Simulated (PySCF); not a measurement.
Isomerisation enthalpies of C4H8O

**What was measured.**

From CRC Handbook of Chemistry and Physics, for the gas at 298.15 K: enthalpy of formation of `CCC(C)=O` (2-butanone) -238.5 kJ/mol; enthalpy of formation of `CC(C)C=O` -215.7 kJ/mol; enthalpy of formation of `C1CCOC1` -184.1 kJ/mol; enthalpy of formation of `C=COCC` (ethyl vinyl ether) -140.8 kJ/mol.

The results are set against them at the end.

Differences of these values give the isomerisation enthalpies. Geometries: PBE0-D3(BJ)/def2-SVP; runs in PySCF, gas phase, with a dispersion term only where the level names one. Total electronic energies (Eh):

```csv
SMILES,PBE0-D3(BJ)/def2-SVP
CCC(C)=O,-232.03282
CC(C)C=O,-232.02005
C1CCOC1,-232.01750
C=COCC,-231.99417
```

Geometry of `CCC(C)=O` (Å):
```
atom  x, y, z in Å
C1    -1.8214   -0.1245    0.8404
C2    -0.4456   -0.5546    0.3742
C3     0.4901    0.6064    0.1007
C4     1.8957    0.2521   -0.3218
O5     0.1288    1.7533    0.2127
H6    -2.4640   -0.9952    1.0360
H7    -1.7545    0.4719    1.7616
H8    -2.3113    0.5066    0.0854
H9    -0.5025   -1.1554   -0.5520
H10    0.0444   -1.2192    1.1082
H11    2.3902   -0.3510    0.4561
H12    1.8796   -0.3595   -1.2378
H13    2.4708    1.1691   -0.4995
```

Geometry of `CC(C)C=O` (Å):
```
atom  x, y, z in Å
C1     1.3692   -0.4868    0.1236
C2     0.0526    0.1556   -0.3072
C3    -1.1366   -0.7708   -0.0607
C4    -0.1518    1.4435    0.4520
O5    -0.2646    2.5325   -0.0405
H6     1.5295   -1.4338   -0.4138
H7     1.3658   -0.7144    1.2025
H8     2.2281    0.1696   -0.0823
H9     0.0988    0.4302   -1.3735
H10   -1.0009   -1.7220   -0.5975
H11   -2.0802   -0.3196   -0.4025
H12   -1.2408   -1.0073    1.0112
H13   -0.1962    1.3103    1.5697
```

Geometry of `C1CCOC1` (Å):
```
atom  x, y, z in Å
C1    -0.917    0.405   -0.378
C2     0.424    0.977    0.067
C3     1.314   -0.259   -0.001
O4     0.478   -1.364    0.277
C5    -0.878   -0.971    0.275
H6    -0.944    0.308   -1.476
H7    -1.784    1.007   -0.070
H8     0.356    1.348    1.103
H9     0.786    1.803   -0.563
H10    2.143   -0.233    0.726
H11    1.759   -0.370   -1.009
H12   -1.474   -1.726   -0.265
H13   -1.262   -0.923    1.313
```

Geometry of `C=COCC` (Å):
```
atom  x, y, z in Å
C1     2.196    0.010   -0.413
C2     1.440    0.705    0.446
O3     0.115    0.634    0.631
C4    -0.612   -0.274   -0.164
C5    -2.069   -0.180    0.215
H6     1.794   -0.736   -1.100
H7     3.270    0.193   -0.434
H8     1.878    1.447    1.121
H9    -0.461   -0.033   -1.233
H10   -0.225   -1.298   -0.005
H11   -2.666   -0.882   -0.385
H12   -2.210   -0.423    1.278
H13   -2.450    0.837    0.042
```

Zero-point and thermal terms are left out, so the computed numbers are electronic energies.

**Comparison with experiment**

Relative to `CCC(C)=O`, the lowest by measurement, in kJ/mol (measured: enthalpies at 298.15 K; computed: electronic energies):

```
  SMILES  measured  PBE0-D3(BJ)/def2-SVP
CCC(C)=O       0.0                   0.0
CC(C)C=O      22.8                  33.5
 C1CCOC1      54.4                  40.2
  C=COCC      97.7                 101.5
```

Measured values: -238.5 kJ/mol (298.15 K; CRC Handbook of Chemistry and Physics) for the first row; the others come from the same table. Mean unsigned miss over the other isomers: PBE0-D3(BJ)/def2-SVP 9.6 kJ/mol. One conformer stands for `CCC(C)=O`, `CC(C)C=O` and `C=COCC`, not necessarily the lowest, while the measurement averages over conformers. Where a level misses, the cause wasn't examined.

Run times: 4 timed runs behind this (PBE0-D3(BJ)/def2-SVP geometry optimisation; inputs of 13 atoms) took 27 to 71 s of wall time each, on one thread (processor not recorded).
